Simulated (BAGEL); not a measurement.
# NH3 (ammonia) at B3LYP/6-31G(d) (density fitting with cc-pvqz-jkfit, spherical functions)

Aim: the energy change on altering one bond length of NH3 (ammonia) at B3LYP/6-31G* (density fitting with cc-pvqz-jkfit, spherical functions), from 2 runs. 

The calculation is run with BAGEL 1.2.2.

4 further runs of the same task are left out: 4 set aside as unsound or not needed.

**Measured values to compare with.**

NIST CCCBDB quotes, for the gas: dipole moment 1.47 D.

How close the calculation comes is told below.

## Step 1: Starting point

NH3: 4 atoms, total charge 0, spin state singlet. SMILES: `N`. Geometry: relaxed at PBE0-D4/def2-TZVP.

Bond lengths: N1–H2 1.013 Å, N1–H3 1.013 Å, N1–H4 1.013 Å. Angles: H2–N1–H3 107.1°, H2–N1–H4 107.1°, H3–N1–H4 107.1°.

## Step 2: A single-point energy at B3LYP/6-31G(d) (density fitting with cc-pvqz-jkfit, spherical functions)

Input file calc.json:

```json
{ "bagel": [

{
  "title": "molecule",
  "basis": "6-31gs.json",
  "df_basis": "cc-pvqz-jkfit",
  "angstrom": true,
  "geometry": [
    { "atom": "N", "xyz": [      -0.069910,       0.249470,       0.110930 ] },
    { "atom": "H", "xyz": [       0.490470,      -0.301820,       0.749180 ] },
    { "atom": "H", "xyz": [      -0.887480,      -0.301940,      -0.118910 ] },
    { "atom": "H", "xyz": [       0.466920,       0.354280,      -0.741200 ] }
  ]
},

{
  "title": "ks",
  "xc_func": "b3lyp"
},

{
  "title": "print",
  "file": "orbitals.molden",
  "orbitals": true
}

]}
```

The basis set 6-31G* is read from a file made from the Basis Set Exchange's data (not shown).

Launch:

```sh
$ BAGEL_NUM_THREADS=1 BAGEL calc.json > calc.out
```

Log:

```text
* using 1 threads per process

  ===============================================================
  ===============================================================

  *** Geometry ***

  { "atom" : "N", "xyz" : [     -0.132111,      0.471430,      0.209627 ] },
  { "atom" : "H", "xyz" : [      0.926854,     -0.570357,      1.415745 ] },
  { "atom" : "H", "xyz" : [     -1.677094,     -0.570584,     -0.224707 ] },
  { "atom" : "H", "xyz" : [      0.882351,      0.669492,     -1.400665 ] },

  Number of auxiliary basis functions:      259

  Since a DF basis is specified, we compute 2- and 3-index integrals:
    o Being stored without compression. Storage requirement is 0.001 GB

  Number of basis functions:       20
  Number of electrons      :       10

    * METHOD: MOLECULE                             0.04

  *** Kohn-Sham DFT ***

    * Removing 4956 points whose weight is below 1.00e-10
    * Grid points: 54668

  === Nuclear Repulsion ===
    11.9495390114

       - DIIS with orbital gradients will be used.

  === KS iteration (b3lyp / 6-31gs.json) ===
      0        -49.97742268          0.25685614           0.04
      1        -51.41534685          0.22967983           0.04
      2        -52.85714271          0.27497553           0.03
      3        -56.33895521          0.08227669           0.03
      4        -56.51218675          0.03372667           0.03
      5        -56.54599149          0.00436679           0.03
      6        -56.54654730          0.00066108           0.03
      7        -56.54656035          0.00014764           0.03
      8        -56.54656101          0.00000101           0.03
      9        -56.54656101          0.00000004           0.03
     10        -56.54656101          0.00000001           0.03
     11        -56.54656101          0.00000000           0.03
    * SCF iteration converged.

    * Permanent dipole moment:
           (   -0.179199,     0.639491,     0.284354) a.u.

    * METHOD: KS                                   0.50

    * METHOD: PRINT                                0.00

  ===============================================================
```

Wall time 0.66 s (1 thread of Arm Neoverse V1, shared host).

## Step 3: The distorted shape

Input file dft.json:

```json
{ "bagel": [

{
  "title": "molecule",
  "basis": "6-31gs.json",
  "df_basis": "cc-pvqz-jkfit",
  "angstrom": true,
  "geometry": [
    { "atom": "N", "xyz": [   -0.338349,    0.197060,    0.537033 ] },
    { "atom": "H", "xyz": [    0.222031,   -0.354230,    1.175283 ] },
    { "atom": "H", "xyz": [   -1.155919,   -0.354350,    0.307193 ] },
    { "atom": "H", "xyz": [    0.466920,    0.354280,   -0.741200 ] }
  ]
},
{
  "title": "ks",
  "xc_func": "b3lyp",
  "charge": 0
},
{
  "title": "print",
  "file": "orbitals.molden",
  "orbitals": true
}

]}
```

The basis set 6-31G* is read from a file made from the Basis Set Exchange's data (not shown).

Launch:

```sh
$ BAGEL_NUM_THREADS=1 BAGEL dft.json > dft.out
```

Log:

```text
* using 1 threads per process

  ===============================================================
  ===============================================================

  *** Geometry ***

  { "atom" : "N", "xyz" : [     -0.639387,      0.372389,      1.014845 ] },
  { "atom" : "H", "xyz" : [      0.419578,     -0.669398,      2.220963 ] },
  { "atom" : "H", "xyz" : [     -2.184370,     -0.669624,      0.580511 ] },
  { "atom" : "H", "xyz" : [      0.882351,      0.669492,     -1.400665 ] },

  Number of auxiliary basis functions:      259

  Since a DF basis is specified, we compute 2- and 3-index integrals:
    o Being stored without compression. Storage requirement is 0.001 GB

  Number of basis functions:       20
  Number of electrons      :       10

    * METHOD: MOLECULE                             0.04

  *** Kohn-Sham DFT ***

    * Removing 4296 points whose weight is below 1.00e-10
    * Grid points: 55328

  === Nuclear Repulsion ===
    10.5944755536

       - DIIS with orbital gradients will be used.

  === KS iteration (b3lyp / 6-31gs.json) ===
      0        -49.63887679          0.23829883           0.04
      1        -51.19723163          0.21440601           0.04
      2        -52.25138989          0.26523884           0.03
      3        -56.11119151          0.10079689           0.03
      4        -56.31789427          0.07111282           0.03
      5        -56.39230430          0.04959558           0.03
      6        -56.46070395          0.01319614           0.03
      7        -56.46581923          0.00218577           0.03
      8        -56.46597066          0.00007528           0.03
      9        -56.46597089          0.00001552           0.03
     10        -56.46597090          0.00000204           0.03
     11        -56.46597090          0.00000054           0.03
     12        -56.46597090          0.00000013           0.04
     13        -56.46597090          0.00000001           0.03
    * SCF iteration converged.

    * Permanent dipole moment:
           (   -0.108659,     0.666893,     0.172380) a.u.

    * METHOD: KS                                   0.58

    * METHOD: PRINT                                0.00

  ===============================================================
```

Run time: 0.74 s. Hardware: 1 thread of Arm Neoverse V1, shared host.

## Step 4: What came out

At B3LYP/6-31G* (density fitting with cc-pvqz-jkfit, spherical functions):

```
                                                         quantity         value
                                        first shape: total energy  -56.54656 Eh
                                       first shape: dipole moment        1.84 D
                                         first shape: HOMO energy      -6.76 eV
                                         first shape: LUMO energy       2.25 eV
                                       first shape: HOMO–LUMO gap       9.01 eV
                                    distorted shape: total energy  -56.46597 Eh
                                   distorted shape: dipole moment        1.77 D
                                     distorted shape: HOMO energy      -6.86 eV
                                     distorted shape: LUMO energy      -0.73 eV
                                   distorted shape: HOMO–LUMO gap       6.12 eV
energy change with the N1–H4 bond stretched from 1.013 to 1.519 Å      2.193 eV
```

What this shows: With the N1–H4 bond stretched from 1.013 to 1.519 Å the energy rises by 2.19 eV (212 kJ/mol). The first shape isn't relaxed at this level, so the change isn't measured from a minimum. Experiment gives 1.47 D for the dipole moment (NIST CCCBDB), so the computed value is 0.37 D (25 %) too high.
